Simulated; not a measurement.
**In, first-principles data**

In:
```
CELL_PARAMETERS angstrom
     -1.93167     1.93167     1.76174
      1.93167    -1.93167     1.76174
      1.93167     1.93167    -1.76174
ATOMIC_POSITIONS crystal
  In 0.00000 0.00000 0.00000
```

Space group I4/mmm (No. 139), body-centred tetragonal; conventional cell a = b = 3.8633 Å, c = 3.5235 Å, α = β = γ = 90.00°.

Method: PBE+D3(BJ) (plane waves, PAW). Structure relaxed to zero pressure with the same functional. Other levels are named where they apply.

### Cell and energy

Volume per atom: 26.29 Å³
Density: 7.25 g/cm³

### Electronic structure

* **Electronic character**: metallic (no gap)
* **Density of states at the Fermi level**: 0.47 states/eV per atom (mean over ±0.08 eV)

Measured values beside these (the calculation is for a static lattice, so differences also hold thermal and zero-point effects unless the basis says static lattice):

```tsv
quantity	measured	PBE+D3(BJ)	basis and source
V (Å³/atom)	25.70	26.29	static lattice; 0 K; as given in K. Lejaeghere, V. Van Speybroeck, G. Van Oost et al., Critical reviews in solid state and materials sciences (2013), arXiv:1204.2733
```

Its axis ratio c/a = 0.91 departs by over 6 % from that of the usual cell of this phase: another minimum, or an error of the functional. The cell keeps a stress of up to 0.3 GPa. Symmetry was held in the PBE+D3(BJ) relaxation; whether a distortion lowers the energy is not shown. The volume moved by -50 % from the start of the relaxation. The pairwise dispersion correction was not fitted to metals. Axis ratios of metals converge slowly with the k-mesh, so a and c are less sure than the volume. Scalar-relativistic: spin–orbit coupling is off unless named, which matters more the heavier the elements.

Potentials: the later of the program's two PAW sets.
